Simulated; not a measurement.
In DFT-r²SCAN with PAW potentials, BeTe in the zinc blende structure (F-43m) relaxes to a = 5.657 Å. Be has 4 nearest neighbours from 2.45 Å (tetrahedral); Te has 4 nearest neighbours from 2.45 Å (tetrahedral). Its formation energy from the elements is -0.47 eV/atom, with no fitted shifts.

It is gapped at this level: 2.38 eV (indirect). The valence maximum lies at Γ and the conduction minimum at X (3 equivalent valleys). HSE06 on the same cell gives 2.69 eV. Gap from r²SCAN with spin–orbit coupling: 2.09 eV. Electrons at the band edge weigh 0.25, 0.25, 2.1 mₑ (principal values).

The bulk modulus is 59.3 GPa. The relaxed-ion elastic constants in GPa are C11 = 101, C12 = 38.3, C44 = 52.3. The elastic constants imply a Debye temperature near 340 K. Perturbation theory gives ε∞ = 6.88. Letting the ions move raises it to ε0 = 8.18. Born charges are Be +1.44, Te -1.44 e. Without the LO–TO term the highest mode at Γ lies at 455 cm⁻¹. Bader charges are Be +1.55, Te -1.55 e.

Measured, for comparison: gap (eV) 2.80 [temperature not stated; as given in arXiv:1807.05623] against 2.38 (2.09 with spin–orbit coupling); HSE06 2.69; a (Å) 5.626 [temperature not stated; as given in Fabio Bernardini, Maria Peressi, Vincenzo Fiorentini, Physical review. B, Condensed matter (2000), arXiv:cond-mat/0007180] against 5.657; B₀ (GPa) 67.0 [room temperature; as given in arXiv:2303.01780] against 59.3. The calculation is for a static lattice.

The cell was relaxed with r²SCAN under the symmetry of its start. The volume moved by 29 % from the start of the relaxation. The references are the lowest solids computed at this level, not always the standard phases. Spin–orbit coupling is left out wherever it is not named.

Potentials: the later of the program's two PAW sets.
